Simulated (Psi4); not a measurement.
# SiH3Cl (SMILES [SiH3]Cl) at HSE06/aug-cc-pVDZ

Aim: the vertical singlet–triplet gap of SiH3Cl at HSE06/aug-cc-pVDZ, from 2 runs. 

The calculation is run with Psi4 1.11.

**What was measured.**

NIST CCCBDB quotes, for the gas: dipole moment 1.31 D.

The results are compared with them further down.

## 1. The system as given

The species is SiH3Cl (5 atoms), meant as a singlet with charge 0. SMILES: `[SiH3]Cl`. Geometry: relaxed at PBE0-D4/def2-TZVP.

Bond lengths: Si1–Cl2 2.054 Å, Si1–H3 1.481 Å, Si1–H4 1.481 Å, Si1–H5 1.481 Å. Angles: Cl2–Si1–H3 108.5°, Cl2–Si1–H4 108.5°, Cl2–Si1–H5 108.5°, H3–Si1–H4 110.4°, H3–Si1–H5 110.4°, H4–Si1–H5 110.4°.

## 2. Energy and gradient at HSE06/aug-cc-pVDZ

Contents of clh3si.xyz:

```xyz
5
ClH3Si
Si    -0.112000     0.018600    -0.030900
Cl     1.838300    -0.513500     0.329900
H     -0.950900    -0.488300     1.079100
H     -0.534700    -0.585700    -1.314900
H     -0.190800     1.495400    -0.104700
```

Contents of clh3si_ase.py:

```python
import numpy as np
from ase.calculators.psi4 import Psi4
from ase.io import read

atoms = read('clh3si.xyz')
calc = Psi4(atoms=atoms, method='hse06', basis='aug-cc-pVDZ', memory='1600MB', num_threads=1, charge=0, multiplicity=1, label='clh3si', reference='rks')
calc.psi4.set_options({'puream': True, 'e_convergence': 1e-09, 'd_convergence': 1e-08, 'scf_type': 'pk', 'dft_radial_points': 99, 'dft_spherical_points': 590})
atoms.calc = calc

forces = atoms.get_forces()
print(f'energy: {atoms.get_potential_energy():.6f} eV')
print('forces / eV A^-1')
print(np.round(forces, 5))
```

Command:

```
python clh3si_ase.py
```

clh3si.dat:

```text
[...]
  Running in c1 symmetry.
[...]
  Nuclear repulsion =   86.337218216617615
[...]
  Multiplicity = 1
[...]
  Nalpha       = 17
  Nbeta        = 17
[...]
    Number of basis functions: 81
[...]
   @RKS iter   1:  -751.24780438267146   -2.14610e-01   2.94978e-03 ADIIS/DIIS
[...]
   @RKS iter   9:  -751.28924120702754   -7.84439e-12   2.59870e-09 DIIS
[...]
    Orbital Energies [Eh]
    ---------------------
    Doubly Occupied:
       1A   -101.706862     2A    -66.303646     3A     -9.517587
       4A     -7.248022     5A     -7.241801     6A     -7.241801
       7A     -5.363254     8A     -3.699278     9A     -3.695624
      10A     -3.695624    11A     -0.840596    12A     -0.555022
      13A     -0.395183    14A     -0.384809    15A     -0.384801
      16A     -0.316624    17A     -0.316619
[...]
  @RKS Final Energy:  -751.28924120702754
   => Energetics <=
    Nuclear Repulsion Energy =             86.3372182166176145
    One-Electron Energy =               -1210.1089109529507368
    Two-Electron Energy =                 410.8076542990673374
    DFT Exchange-Correlation Energy =     -38.3252027697618303
    Empirical Dispersion Energy =           0.0000000000000000
    VV10 Nonlocal Energy =                  0.0000000000000000
    Total Energy =                       -751.2892412070276578
[...]
 Multipole Moments:
 ------------------------------------------------------------------------------------
     Multipole            Electronic (a.u.)      Nuclear  (a.u.)        Total (a.u.)
 ------------------------------------------------------------------------------------
 L = 1.  Multiply by 2.5417464519 to convert [e a0] to [Debye]
 Dipole X            :          4.4664678           -4.9863142           -0.5198463
 Dipole Y            :         -1.2184564            1.3603234            0.1418670
 Dipole Z            :          0.8260631           -0.9222995           -0.0962364
 Magnitude           :                                                    0.5473828
[...]
  -Total Gradient:
     Atom            X                  Y                   Z
    ------   -----------------  -----------------  -----------------
       1        0.009920752769    -0.002695022201     0.001801370953
       2       -0.012521686626     0.003414702803    -0.002313733875
       3        0.001986356327     0.001554253246    -0.003239729825
       4        0.000806028332     0.001848172549     0.003617468324
       5       -0.000182562942    -0.004124420539     0.000136211162
[...]
```

The script printed:

```text
energy: -20443.621558 eV
forces / eV A^-1
[[-0.51015  0.13858 -0.09263]
 [ 0.64389 -0.17559  0.11898]
 [-0.10214 -0.07992  0.16659]
 [-0.04145 -0.09504 -0.18602]
 [ 0.00939  0.21209 -0.007  ]]
```

Run time: 91 s. Hardware: 1 thread of Intel Xeon Platinum 8259CL at 2.50GHz (Skylake/Cascade Lake), shared host; peak memory 1.1 GiB.

## 3. The triplet, same level

Contents of clh3si.in:

```
memory 1600 mb

molecule {
  0 3
  Si    -0.112000     0.018600    -0.030900
  Cl     1.838300    -0.513500     0.329900
  H     -0.950900    -0.488300     1.079100
  H     -0.534700    -0.585700    -1.314900
  H     -0.190800     1.495400    -0.104700
  symmetry c1
}

set {
  basis aug-cc-pVDZ
  reference uks
  puream true
  e_convergence 1e-09
  d_convergence 1e-08
  scf_type pk
  dft_radial_points 99
  dft_spherical_points 590
  maxiter 100
}

e, wfn = gradient("hse06", return_wfn=True)
oeprop(wfn, "DIPOLE", "MULLIKEN_CHARGES", "WIBERG_LOWDIN_INDICES", title="HSE06")
print_variables()
```

Command:

```
psi4 -i clh3si.in -o clh3si.out -n 1
```

clh3si.out:

```text
[...]
  Running in c1 symmetry.
[...]
  Nuclear repulsion =   86.337218216617615
[...]
  Multiplicity = 3
[...]
  Nalpha       = 18
  Nbeta        = 16
[...]
    Number of basis functions: 81
[...]
   @UKS iter   1:  -750.93291911648066    1.00275e-01   4.05703e-03 ADIIS/DIIS
[...]
   @UKS iter  24:  -751.03619784916305   -7.11680e-11   2.85501e-09 DIIS
[...]
   @S^2 Observed:                2.005324470E+00
[...]
  @UKS Final Energy:  -751.03619784916305
   => Energetics <=
    Nuclear Repulsion Energy =             86.3372182166176145
    One-Electron Energy =               -1208.6722905542851549
    Two-Electron Energy =                 409.5479683543347278
    DFT Exchange-Correlation Energy =     -38.2490938658303463
    Empirical Dispersion Energy =           0.0000000000000000
    VV10 Nonlocal Energy =                  0.0000000000000000
    Total Energy =                       -751.0361978491631589
[...]
  -Total Gradient:
     Atom            X                  Y                   Z
    ------   -----------------  -----------------  -----------------
       1        0.065984977679    -0.033415643204     0.038690637667
       2       -0.083596613654     0.023911508007    -0.017362637452
       3        0.012694678051     0.006898801897    -0.015470260491
       4        0.003867489394     0.009790710869     0.002012457222
       5        0.001059592884    -0.007187723263    -0.007868571877
[...]
 Multipole Moments:
 ------------------------------------------------------------------------------------
     Multipole            Electronic (a.u.)      Nuclear  (a.u.)        Total (a.u.)
 ------------------------------------------------------------------------------------
 L = 1.  Multiply by 2.5417464519 to convert [e a0] to [Debye]
 Dipole X            :          5.3326020           -4.9863142            0.3462878
 Dipole Y            :         -1.5349684            1.3603234           -0.1746450
 Dipole Z            :          1.1241859           -0.9222995            0.2018865
 Magnitude           :                                                    0.4372348
[...]
  Mulliken Charges: (a.u.)
   Center  Symbol    Alpha    Beta     Spin     Total
       1    SI     7.87411  6.85684  1.01727 -0.73095
       2    CL     8.81814  8.19206  0.62608 -0.01019
       3     H     0.50727  0.23682  0.27045  0.25591
       4     H     0.40024  0.35713  0.04311  0.24263
       5     H     0.40024  0.35715  0.04309  0.24261
   Total alpha = 18.00000, Total beta = 16.00000, Total charge = -0.00000
  Wiberg Bond Indices using Orthogonal Lowdin Orbitals:
  Total Bond Index:
[...]
```

Run time: 2.4 min. Hardware: 1 thread of Intel Xeon Platinum 8259CL at 2.50GHz (Skylake/Cascade Lake), shared host; peak memory 1.1 GiB.

## 4. What came out

At HSE06/aug-cc-pVDZ:

```
                                        quantity          value
                           singlet: total energy  -751.28924 Eh
                          singlet: dipole moment         1.39 D
                            singlet: HOMO energy       -8.62 eV
                            singlet: LUMO energy       -0.77 eV
                          singlet: HOMO–LUMO gap        7.85 eV
               singlet: largest force on an atom     0.678 eV/Å
                           triplet: total energy  -751.03620 Eh
                          triplet: dipole moment         1.11 D
     triplet: HOMO energy (highest over α and β)       -2.33 eV
                                   triplet: ⟨S²⟩          2.005
               triplet: largest force on an atom     4.559 eV/Å
vertical energy of the triplet above the singlet       6.886 eV
```

In words: At this shape the triplet lies 6.89 eV (159 kcal/mol) above the singlet. The largest force (singlet) is 0.68 eV/Å: the shape isn't a stationary point for this species at this level. At HSE06/aug-cc-pVDZ: The measured dipole moment is 1.31 D (NIST CCCBDB); the computed value is 0.08 D (6 %) too high.
